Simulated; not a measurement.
C₂H₂F₂N (charge -1), singlet: at the end structure of a reaction step.

in.yaml

```yaml
crystal:
  periodic: [false, false, false]
  atoms:
    - {symbol: F, position_ang: [-0.659507, 0.527842, -1.849211]}
    - {symbol: C, position_ang: [-0.264487, -0.388883, 0.264501]}
    - {symbol: F, position_ang: [-0.113334, -1.014259, 1.533323]}
    - {symbol: C, position_ang: [0.786911, 0.608703, 0.131577]}
    - {symbol: N, position_ang: [1.678042, 1.333798, 0.220662]}
    - {symbol: H, position_ang: [-0.183453, -1.140923, -0.512869]}
    - {symbol: H, position_ang: [-1.244173, 0.073622, 0.212118]}
basis:
  gaussian: {orbitals: "def2-TZVPPD.json"}
total_charge: -1
hamiltonian: {xc: pbe0, dispersion: d4}
output: {orbitals: {seedname: orbitals}}
```

The basis file named in the input lies beside it (Basis Set Exchange, JSON).

Run by:

```bash
dft run in.yaml --threads 4 --pin off --events-out ev --progress --plain --max-ram 9574MiB
```

Output of the program:

```
Functional definition: PBE0
  name "PBE0"
  cite "Adamo & Barone, J. Chem. Phys. 110, 6158 (1999) doi:10.1063/1.478522"
  cite "Perdew, Burke & Ernzerhof, Phys. Rev. Lett. 77, 3865 (1996) doi:10.1103/PhysRevLett.77.3865"
  parent pbe
  parameter a = 0.25
  parameter kappa = 0.804
  parameter beta = 0.06672455060314922
  exchange = (1 - a)*pbe_x(kappa = kappa, mu = beta*pi^2/3) + a*exact_x
  correlation = pbe_c(beta = beta)
1039 factors; their error is unknown
mean field evaluation 1: about -9021.0962 eV, gradient 4.3e1 eV
mean field evaluation 2: about -9010.8943 eV, gradient 8.6e1 eV
mean field evaluation 4: about -9024.7122 eV, gradient 5.3e0 eV
mean field evaluation 8: about -9024.7542 eV, gradient 2.1e-1 eV
mean field evaluation 16: about -9024.7714 eV, gradient 1.9e-4 eV
mean field -9024.77138587 eV, -331.6542312211 hartree, gradient 7.6e-5 eV, S^2 0.000000; 0 other end points of the search recorded, 0 dependent functions left out
reference -9024.77142311 eV, -331.6542325894 hartree; 20, 20 occupied and 205, 205 virtual orbitals, 1039 factors
Total energy: -9024.86570390 eV, -331.6576973448 hartree
```

The lines “mean field evaluation” count trial sets of orbitals through the whole run, from several starts and some on an approximate energy, so they need not fall steadily or lie above the final value.

The run took about 1.8 s on 4 CPU threads of a Oxide Virtual Turin-like (shared host).
